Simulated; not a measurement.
KTaO3 (cubic perovskite): measured values beside static-lattice DFT from the program (plane waves, PAW), each functional on its own relaxed cell.

Basis and source of the measured values:
- B₀: temperature not stated; as given in S. Tinte, M. G. Stachiotti, C. O. Rodriguez et al., Physical review. B, Condensed matter (1998), arXiv:cond-mat/9809379
- gap: indirect; temperature not stated; as given in Burak Himmetoglu, Anderson Janotti, Journal of Physics Condensed Matter (2016), arXiv:1601.06205
- ε∞: room temperature; 300 K; as given in Yoshimasa Fujii, Tunetaro Sakudo, Journal of the Physical Society of Japan (1976), doi:10.1143/jpsj.41.888
- C11, C12, C44: temperature not stated; as given in arXiv:2111.11352

```json
[
 {"quantity": "B₀ (GPa)", "measured": "…", "PBEsol": "203"},
 {"quantity": "gap (eV)", "measured": "…", "PBEsol": "2.14"},
 {"quantity": "ε∞", "measured": "…", "PBEsol": "5.46"},
 {"quantity": "C11 (GPa)", "measured": "…", "PBEsol": "453"},
 {"quantity": "C12 (GPa)", "measured": "…", "PBEsol": "77.7"},
 {"quantity": "C44 (GPa)", "measured": "…", "PBEsol": "99.6"}
]
```

### Question
Fill in the missing entries.

### Answer

- B₀ (GPa), measured: 220
- gap (eV), measured: 3.64
- ε∞, measured: 4.59
- C11 (GPa), measured: 431
- C12 (GPa), measured: 103
- C44 (GPa), measured: 109

Where the basis is not the static lattice, differences also hold thermal and zero-point effects, which the calculations leave out.

The cell was relaxed under the symmetry of its start. Rows with no word on spin ran without spin polarisation. Spin–orbit coupling is left out wherever it is not named.

Potentials: the later of the program's two PAW sets.

The program is a plane-wave DFT code.
